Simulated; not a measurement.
With plane-wave PAW LDA, ZnSiP2 in the chalcopyrite structure (I-42d) relaxes to a = 5.306 Å, c = 10.381 Å. Zn has 4 nearest neighbours from 2.32 Å (tetrahedral); Si has 4 nearest neighbours from 2.24 Å (tetrahedral); P has 4 nearest neighbours from 2.24 Å (tetrahedral). Its formation energy from the elements is -0.33 eV/atom, with no fitted shifts.

It is gapped at this level: 1.11 eV (direct). The valence maximum lies at Γ and the conduction minimum at Γ. The electron mass is 0.24, 0.24, 1.5 mₑ (principal values). The hole mass is 0.17, 0.36, 0.36 mₑ (principal values).

The bulk modulus is 97.8 GPa.

Measured, for comparison: gap (eV) 2.10 [single crystal, optical; temperature not stated; as given in Aaron D. Martinez, Emily L. Warren, Prashun Gorai et al., Energy & Environmental Science (2015), arXiv:1506.05371] against 1.11; a (Å) 5.399 [room temperature; 293 K; as given in Aaron D. Martinez, Emily L. Warren, Prashun Gorai et al., Energy & Environmental Science (2015), arXiv:1506.05371] against 5.306; c (Å) 10.450 [room temperature; 293 K; as given in Aaron D. Martinez, Emily L. Warren, Prashun Gorai et al., Energy & Environmental Science (2015), arXiv:1506.05371] against 10.381. The calculation is for a static lattice.

The LDA relaxation kept the symmetry of its start. The references are the lowest solids computed at this level, not always the standard phases.

Potentials: the later of the program's two PAW sets.
